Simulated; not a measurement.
Property card for BaTe

BaTe:
```cif
data_BaTe
_chemical_formula_sum 'Ba1 Te1'
_space_group_name_H-M_alt 'P 1'
_space_group_IT_number 1
_cell_length_a 4.98182
_cell_length_b 4.98182
_cell_length_c 4.98182
_cell_angle_alpha 60.000
_cell_angle_beta 60.000
_cell_angle_gamma 60.000
loop_
_space_group_symop_operation_xyz
  'x, y, z'
loop_
_atom_site_label
_atom_site_type_symbol
_atom_site_fract_x
_atom_site_fract_y
_atom_site_fract_z
_atom_site_occupancy
Ba1 Ba 0.00000 0.00000 0.00000 1
Te1 Te 0.50000 0.50000 0.50000 1
```

Space group Fm-3m (No. 225), rock salt; conventional cell a = b = c = 7.0454 Å, α = β = γ = 90.00°.

Method: plane-wave PAW HSE06. Structure relaxed to zero pressure with the same functional. Other levels are named where they apply.

**Cell and energy**

```json
{
  "volume_per_atom": "43.71 Å³",
  "density": "5.03 g/cm³"
}
```

**Electronic structure**

```json
{
  "band_gap": "2.33 eV (indirect)",
  "valence_band_maximum": "at Γ",
  "conduction_band_minimum": "at X (3 equivalent valleys)",
  "smallest_direct_gap_on_the_standard_path": "2.74 eV",
  "Gap with spin–orbit coupling": "2.04 eV (at the special points and the edges found without it)"
}
```

**Mechanics**

```json
{
 "Bulk modulus (Birch–Murnaghan fit)": "302 kbar",
 "Pressure derivative B′": "4.4"
}
```

**Charges**

```json
{
 "bader_charges": "Ba +1.42, Te -1.42 e"
}
```

Measured values beside these (the calculation is for a static lattice, so differences also hold thermal and zero-point effects unless the basis says static lattice):

| quantity | measured | HSE06 | basis and source |
|---|---|---|---|
| gap (eV) | 3.08 | 2.33 (2.04 with spin–orbit coupling) | optical gap; below room temperature; 113 K; as given in M J Lucero, T M Henderson, G E Scuseria, Journal of Physics Condensed Matter (2012), arXiv:1111.4515 |
| a (Å) | 7.007 | 7.045 | room temperature; as given in M J Lucero, T M Henderson, G E Scuseria, Journal of Physics Condensed Matter (2012), arXiv:1111.4515 |

The HSE06 relaxation kept the symmetry of its start. The hybrid was solved on a coarse mesh, the path and, where they were found, the r²SCAN edge points; its band edges are the extreme levels among these. Scalar-relativistic: spin–orbit coupling is off unless named, which matters more the heavier the elements.

Potentials: the later of the program's two PAW sets.
